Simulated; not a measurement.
# SnTe, first-principles data

SnTe:
```cif
data_SnTe
_chemical_formula_sum 'Te1 Sn1'
_space_group_name_H-M_alt 'P 1'
_space_group_IT_number 1
_cell_length_a 4.50727
_cell_length_b 4.50727
_cell_length_c 4.50727
_cell_angle_alpha 60.000
_cell_angle_beta 60.000
_cell_angle_gamma 60.000
loop_
_space_group_symop_operation_xyz
  'x, y, z'
loop_
_atom_site_label
_atom_site_type_symbol
_atom_site_fract_x
_atom_site_fract_y
_atom_site_fract_z
_atom_site_occupancy
Te1 Te 0.00000 0.00000 0.00000 1
Sn1 Sn 0.50000 0.50000 0.50000 1
```

Space group Fm-3m (No. 225), rock salt; conventional cell a = 6.3742 Å, b = 6.3742 Å, c = 6.3742 Å, α = 90.00°, β = 90.00°, γ = 90.00°.

Method: r²SCAN in a plane-wave PAW code. Structure relaxed to zero pressure with the same functional. Other levels are named where they apply.

Cell and energy:

```json
{
 "volume_per_atom": "32.37 Å³",
 "density": "6.32 g/cm³",
 "Formation energy from the elements (no fitted shifts)": "-0.26 eV/atom"
}
```

Electronic structure:

```json
{
  "band_gap": "0.14 eV (direct)",
  "valence_band_maximum": "at L",
  "conduction_band_minimum": "at L (4 equivalent valleys)",
  "electron_effective_mass": "0.065, 0.12, 0.12 mₑ (principal values)",
  "hole_effective_mass": "0.018, 0.018, 0.068 mₑ (principal values)",
  "HSE06 gap on the r²SCAN cell": "0.25 eV",
  "Gap with spin–orbit coupling": "0.09 eV"
}
```

Mechanics:

```json
{
  "Bulk modulus (Birch–Murnaghan fit)": "43.8 GPa",
  "Pressure derivative B′": "4.1"
}
```

Charges:

```json
{
 "bader_charges": "Te -0.70, Sn +0.70 e"
}
```

Measured values beside these (the calculation is for a static lattice, so differences also hold thermal and zero-point effects unless the basis says static lattice):

| quantity | measured | r²SCAN | basis and source |
|---|---|---|---|
| gap (eV) | 0.30 | 0.14 (0.09 with spin–orbit coupling); HSE06 0.25 | bulk gap, ARPES or transport; rounded; 0 K or low temperature; 4 K; as given in Yoichi Ando, Journal of the Physical Society of Japan (2013), arXiv:1304.5693 |
| a (Å) | 6.316 | 6.374 | room temperature; as given in Ayanesh Maiti, Ankita Singh, Kartik K. Iyer et al., Applied Physics Letters (2022), arXiv:2109.01420 |
| B₀ (GPa) | 37.8 | 43.8 | temperature not stated; as given in Cormac Toher, Corey Oses, Jose J. Plata et al., Physical Review Materials (2017), arXiv:1611.05714 |
| ΔH_f (eV/atom) | -0.31 | -0.26 | room temperature; 298 K; as given in Amanda Wang, Ryan Kingsbury, Matthew McDermott et al., Scientific Reports (2021), doi:10.1038/s41598-021-94550-5 |

Symmetry was held in the r²SCAN relaxation. The references are the lowest solids computed at this level, not always the standard phases. Spin–orbit coupling is left out wherever it is not named.

Potentials: the later of the program's two PAW sets.
